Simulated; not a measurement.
fcc Ag, treated with HSE06 (plane waves, PAW).

Numerical settings: plane-wave cutoff 520 eV, 14×14×14 k mesh, Fermi–Dirac smearing of a width set by the program, no spin polarisation, scalar-relativistic PAW data made under PBE.

Computed at the level's own relaxed cell.

```xyz
1
Lattice="0.0000 2.0698 2.0698 2.0698 0.0000 2.0698 2.0698 2.0698 0.0000" Properties=species:S:1:pos:R:3 pbc="T T T"
Ag     0.0000     0.0000     0.0000
```

### Question
Give the elastic tensor (Voigt notation, GPa, ions relaxed, in the Cartesian axes of the cell as printed).

### Answer

```
  103.5    78.6    78.6     0.0     0.0     0.0
   78.6   103.5    78.6     0.0     0.0     0.0
   78.6    78.6   103.5     0.0     0.0     0.0
    0.0     0.0     0.0    43.0     0.0     0.0
    0.0     0.0     0.0     0.0    43.0     0.0
    0.0     0.0     0.0     0.0     0.0    43.0
```

Measured, for comparison: elastic constant C11 131 GPa, elastic constant C12 97.3 GPa, elastic constant C44 51.1 GPa (0 K, low-temperature values given for 0 K; zero-point effects included; as tabulated in Li et al. (2021), arXiv:2102.01972). Computed (rounded) less measured: elastic constant C11 -21 %, elastic constant C12 -19 %, elastic constant C44 -16 %.

Note: hybrids on metals are sensitive to the k mesh.

Static lattice: no zero-point or thermal effects.
